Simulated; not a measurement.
In DFT-r²SCAN with PAW potentials, CsPbCl3 in the cubic perovskite structure (Pm-3m) relaxes to a = 5.671 Å. Cs has 12 nearest neighbours from 4.01 Å (cuboctahedral); Pb has 6 nearest neighbours from 2.84 Å (octahedral). Against the elements it lies at -1.70 eV/atom, with no fitted shifts.

It is gapped at this level: 2.45 eV (direct). The valence maximum lies at R and the conduction minimum at R. The screened hybrid HSE06 puts the gap at 2.75 eV. Gap from r²SCAN with spin–orbit coupling: 1.17 eV. The hole mass is 0.21 mₑ (isotropic).

An equation-of-state fit gives a bulk modulus of 24.8 GPa. Bader charges are Cs +0.91, Pb +1.32, Cl -0.74 e.

Measured, for comparison: a (Å) 5.605 [high temperature; as given in Roberto L. Moreira, Anderson Dias, Journal of Physics and Chemistry of Solids (2007), arXiv:cond-mat/0703451] against 5.671. The calculation is for a static lattice.

This is a known high-temperature phase of the composition, computed here at zero pressure and temperature. The cell was relaxed with r²SCAN under the symmetry of its start; whether a distortion lowers the energy is not shown. The references are the lowest solids computed at this level, not always the standard phases (solids in place of the gases). Scalar-relativistic: spin–orbit coupling is off unless named, which matters more the heavier the elements.

Potentials: the later of the program's two PAW sets.
